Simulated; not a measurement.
# AlBNH+ (doublet): one geometry, many settings, part 2 of 2

Gaussian basis; the settings change from run to run. The steps go on from the part before.

### 8 BCCD(T) on UHF/6-31G*

Contents of in.yaml:

```yaml
crystal:
  periodic: [false, false, false]
  atoms:
    - {symbol: Al, position_ang: [0.000000, -0.112718, 1.068961]}
    - {symbol: B, position_ang: [0.000000, 0.026926, -1.950247]}
    - {symbol: N, position_ang: [0.000000, 0.108910, -0.695431]}
    - {symbol: H, position_ang: [0.000000, 1.215105, 1.966973]}
basis:
  gaussian: {orbitals: "6-31G*", fitting: {mean_field: def2-universal-jkfit}}
total_charge: 1
magnetization: {spin_polarized: true, initial_magnetization: 1}
hamiltonian: {pseudopotentials: {relativity: scalar}}
correlation: {method: bccd_t, electrons: valence}
```

On the command line:

```bash
dft run in.yaml --threads 1 --pin off --events-out ev --progress --plain --max-ram 2393MiB
```

Standard output:

```text
Functional definition: HF
  name "HF"
  cite "Fock, Z. Phys. 61, 126 (1930) doi:10.1007/BF01340294"
  parent pbe
  exchange = exact_x
  correlation = 0
298 factors; integrals over basis functions are off by at most 9.9e-2 eV
mean field evaluation 1: about -8743.3986 eV, gradient 4.9e1 eV
mean field evaluation 2: about -8746.3012 eV, gradient 4.1e1 eV
mean field evaluation 4: about -8754.5531 eV, gradient 1.2e0 eV
mean field evaluation 8: about -8754.5946 eV, gradient 4.5e-3 eV
mean field evaluation 16: about -8754.5927 eV, gradient 1.9e-1 eV
mean field evaluation 32: about -8752.5430 eV, gradient 5.0e-4 eV
mean field evaluation 64: about -8751.9387 eV, gradient 6.3e0 eV
mean field evaluation 96: about -8754.4261 eV, gradient 2.5e0 eV
mean field evaluation 128: about -8752.5270 eV, gradient 8.0e-1 eV
mean field evaluation 160: about -8750.2522 eV, gradient 1.2e1 eV
mean field evaluation 192: about -8750.0697 eV, gradient 2.1e-1 eV
mean field evaluation 224: about -8750.1625 eV, gradient 8.9e-1 eV
mean field evaluation 256: about -8751.4268 eV, gradient 2.5e-1 eV
mean field evaluation 288: about -8751.4585 eV, gradient 3.5e-1 eV
mean field evaluation 320: about -8752.5430 eV, gradient 1.3e-2 eV
mean field evaluation 352: about -8752.6092 eV, gradient 4.7e-3 eV
mean field evaluation 384: about -8751.2071 eV, gradient 2.1e0 eV
mean field evaluation 416: about -8748.0308 eV, gradient 4.7e0 eV
mean field evaluation 448: about -8749.7758 eV, gradient 2.1e0 eV
mean field evaluation 480: about -8745.7564 eV, gradient 3.5e0 eV
mean field evaluation 512: about -8747.7450 eV, gradient 5.5e0 eV
mean field evaluation 544: about -8748.3717 eV, gradient 1.3e-2 eV
mean field evaluation 576: about -8745.4831 eV, gradient 1.1e-1 eV
mean field evaluation 608: about -8750.4625 eV, gradient 9.3e-1 eV
mean field -8754.59464155 eV, -321.7254189996 hartree, gradient 2.3e-6 eV, S^2 0.779151; 14 other end points of the search recorded, 0 dependent functions left out
determinant -8754.59464155 eV, -321.7254189996 hartree, with singles and doubles -8761.78258383 eV, -321.9895710064 hartree
determinant -8752.60915643 eV, -321.6524537674 hartree, with singles and doubles -8758.57234924 eV, -321.8715970609 hartree
determinant -8752.54297493 eV, -321.6500216420 hartree, with singles and doubles -8758.51889297 eV, -321.8696325793 hartree
determinant -8752.47526511 eV, -321.6475333521 hartree, with singles and doubles -8758.37434023 eV, -321.8643203641 hartree
determinant -8752.46811670 eV, -321.6472706528 hartree, with singles and doubles -8758.41217334 eV, -321.8657107051 hartree
determinant -8751.22189124 eV, -321.6014727117 hartree, with singles and doubles -8758.27492647 eV, -321.8606669756 hartree
determinant -8751.19068230 eV, -321.6003258043 hartree, with singles and doubles -8758.23766218 eV, -321.8592975383 hartree
7 core orbitals not correlated: weight in the atoms' cores, before any rotation towards them, 1.000 or more for the frozen orbitals, at most 0.000 for the correlated occupied ones
reference -8754.59464155 eV, -321.7254189996 hartree; 6, 5 occupied and 38, 39 virtual orbitals, 298 factors
second order -6.74765204 eV of doubles, -0.00000000 eV of singles
cycle   1  -7.15923904 eV  change    2.9e-2 eV  update   1.4e-2
cycle   2  -7.16390578 eV  change   -4.7e-3 eV  update   4.8e-3
cycle   3  -7.16453818 eV  change   -6.3e-4 eV  update   2.5e-3
cycle   4  -7.16258721 eV  change    2.0e-3 eV  update   1.2e-3
cycle   5  -7.16342523 eV  change   -8.4e-4 eV  update   6.6e-4
cycle   6  -7.16366868 eV  change   -2.4e-4 eV  update   2.8e-4
cycle   7  -7.16371908 eV  change   -5.0e-5 eV  update   1.3e-4
cycle   8  -7.16379827 eV  change   -7.9e-5 eV  update   7.0e-5
cycle   9  -7.16380099 eV  change   -2.7e-6 eV  update   3.7e-5
cycle  10  -7.16378508 eV  change    1.6e-5 eV  update   1.6e-5
cycle  11  -7.16378141 eV  change    3.7e-6 eV  update   7.5e-6
perturbative correction -0.34556681 eV, -0.0126993460 hartree
Total energy: -8762.10398977 eV, -322.0013824567 hartree
Relativity: scalar
```

Run time: 22 s. Hardware: 1 thread of AMD EPYC, shared host.

From the report: ⟨S²⟩ of the determinant 0.779 (pure doublet: 0.75); correlation -7.5093 eV; largest double amplitude 0.08.

### 9 CCSDT on ROHF/6-31G

Contents of in.yaml:

```yaml
crystal:
  periodic: [false, false, false]
  atoms:
    - {symbol: Al, position_ang: [0.000000, -0.112718, 1.068961]}
    - {symbol: B, position_ang: [0.000000, 0.026926, -1.950247]}
    - {symbol: N, position_ang: [0.000000, 0.108910, -0.695431]}
    - {symbol: H, position_ang: [0.000000, 1.215105, 1.966973]}
basis:
  gaussian: {orbitals: 6-31G}
total_charge: 1
magnetization: {spin_polarized: false, initial_magnetization: 1}
correlation: {method: ccsdt, electrons: valence}
output: {forces: true}
```

The command is unchanged.

Standard output:

```text
Functional definition: HF
  name "HF"
  cite "Fock, Z. Phys. 61, 126 (1930) doi:10.1007/BF01340294"
  parent pbe
  exchange = exact_x
  correlation = 0
730 factors; integrals over basis functions are off by at most 1.2e-7 eV
mean field evaluation 1: about -8730.4546 eV, gradient 6.6e1 eV
mean field evaluation 2: about -8730.4609 eV, gradient 6.6e1 eV
mean field evaluation 4: about -8741.3249 eV, gradient 7.2e0 eV
mean field evaluation 8: about -8741.5898 eV, gradient 8.2e-2 eV
mean field evaluation 16: about -8741.3163 eV, gradient 7.2e0 eV
mean field evaluation 32: about -8734.9793 eV, gradient 2.9e1 eV
mean field evaluation 64: about -8738.1016 eV, gradient 2.2e-1 eV
mean field evaluation 96: about -8738.1842 eV, gradient 4.0e0 eV
mean field evaluation 128: about -8732.8514 eV, gradient 1.7e-3 eV
mean field evaluation 160: about -8737.5432 eV, gradient 2.3e0 eV
mean field evaluation 192: about -8735.3155 eV, gradient 2.0e-1 eV
mean field evaluation 224: about -8732.1632 eV, gradient 3.1e0 eV
mean field -8741.58971585 eV, -321.2474967951 hartree, gradient 2.7e-6 eV, S^2 0.750000; 4 other end points of the search recorded, 0 dependent functions left out
mean field evaluation 256: about -8741.3142 eV, gradient 2.2e0 eV
mean field evaluation 288: about -8733.5828 eV, gradient 6.3e0 eV
determinant -8741.58971585 eV, -321.2474967951 hartree, with singles and doubles -8746.76888304 eV, -321.4378276789 hartree
determinant -8738.10310666 eV, -321.1193662708 hartree, with singles and doubles -8743.08845556 eV, -321.3025744637 hartree
7 core orbitals not correlated: weight in the atoms' cores, before any rotation towards them, 1.000 or more for the frozen orbitals, at most 0.000 for the correlated occupied ones
reference -8741.58971585 eV, -321.2474967951 hartree; 6, 5 occupied and 20, 21 virtual orbitals, 730 factors
second order -4.73461367 eV of doubles, -0.02362323 eV of singles
cycle   1  -4.76072307 eV  change   -1.3e-3 eV  update   1.2e-1
cycle   2  -5.13071722 eV  change   -3.7e-1 eV  update   6.3e-2
cycle   3  -5.40674544 eV  change   -2.8e-1 eV  update   3.4e-2
cycle   4  -5.42998540 eV  change   -2.3e-2 eV  update   1.5e-2
cycle   5  -5.42209454 eV  change    7.9e-3 eV  update   7.8e-3
cycle   6  -5.42958564 eV  change   -7.5e-3 eV  update   4.4e-3
cycle   7  -5.43346191 eV  change   -3.9e-3 eV  update   2.6e-3
cycle   8  -5.43421235 eV  change   -7.5e-4 eV  update   1.7e-3
cycle   9  -5.43472635 eV  change   -5.1e-4 eV  update   1.0e-3
cycle  10  -5.43511244 eV  change   -3.9e-4 eV  update   5.9e-4
cycle  11  -5.43479783 eV  change    3.1e-4 eV  update   4.2e-4
cycle  12  -5.43527741 eV  change   -4.8e-4 eV  update   2.7e-4
cycle  13  -5.43499266 eV  change    2.8e-4 eV  update   1.5e-4
cycle  14  -5.43507879 eV  change   -8.6e-5 eV  update   8.2e-5
cycle  15  -5.43510453 eV  change   -2.6e-5 eV  update   3.5e-5
cycle  16  -5.43510690 eV  change   -2.4e-6 eV  update   2.4e-5
cycle  17  -5.43510542 eV  change    1.5e-6 eV  update   1.4e-5
cycle  18  -5.43510515 eV  change    2.7e-7 eV  update   7.7e-6
cycle  19  -5.43510143 eV  change    3.7e-6 eV  update   4.5e-6
cycle  20  -5.43510102 eV  change    4.1e-7 eV  update   2.7e-6
cycle  21  -5.43510211 eV  change   -1.1e-6 eV  update   1.9e-6
cycle  22  -5.43510350 eV  change   -1.4e-6 eV  update   1.2e-6
cycle  23  -5.43510411 eV  change   -6.1e-7 eV  update   8.3e-7
the calculation of the forces begins
Total energy: -8747.02481995 eV, -321.4472331869 hartree
Atom 0 at     0.000000    -0.112718     1.068961 Å, force     0.000000     1.498123    -1.126988 eV/Å
Atom 1 at     0.000000     0.026926    -1.950247 Å, force    -0.000000    -0.058141    -3.450761 eV/Å
Atom 2 at     0.000000     0.108910    -0.695431 Å, force     0.000000    -0.973950     3.725466 eV/Å
Atom 3 at     0.000000     1.215105     1.966973 Å, force     0.000000    -0.466031     0.852282 eV/Å
Dipole moment:    -0.000000    -0.452596     0.655606 e Å
```

Wall time 74 s (1 thread of AMD EPYC, shared host); peak memory 0.41 GiB.

From the report: correlation -5.4351 eV; T1 0.030; largest double amplitude 0.08.

### 10 All runs side by side

Where basis and cores are those of an earlier UCCSDT(Q)/cc-pVDZ run (-8750.9902 eV), and the state is the same kind, the miss against it is given. † marks a result that the program doubts.

| level | correlated | functions | energy (eV) | from UCCSDT(Q) (meV) | time |
| --- | --- | --- | --- | --- | --- |
| MRCISD+Q(relaxed)(7,4)/STO-3G † | outside noble gas | 20 | -8642.8686 |  | 2 s |
| MP2 on UHF/cc-pVDZ | outside noble gas | 51 | -8750.1621 | 828.1 | 7 s |
| CCSD on UHF/cc-pVDZ (relativity set) | outside noble gas | 51 | -8762.2805 |  | 7 s |
| HF/cc-pVDZ |  | 51 | -8743.2561 | 7734.0 | 4 s |
| MP2 on ROHF/6-31G* | outside noble gas | 51 | -8749.6340 |  | 4.6 s |
| CCSD(T) on ROHF/STO-3G (beside a point charge) | valence | 20 | -8640.9620 |  | 1.7 s |
| BCCD(T) on UHF/6-31G* (relativity set) | valence | 51 | -8762.1040 |  | 22 s |
| CCSDT on ROHF/6-31G | valence | 33 | -8747.0248 |  | 74 s |

### 11 What came out

What follows sums up all 2 parts.

```
quantity                                                  value
    runs                                                      8
quickest  CCSD(T) on ROHF/STO-3G (beside a point charge), 1.7 s
 slowest                              CCSDT on ROHF/6-31G, 74 s
```

**Reading.** Total energies in different bases, with other cores or another treatment of relativity can't be set against each other. CCSDT on ROHF/6-31G took 44 times as long as CCSD(T) on ROHF/STO-3G (beside a point charge); the jobs differ in more than the method. Hartree-Fock, CASSCF and CASCI lack dynamic correlation by design.
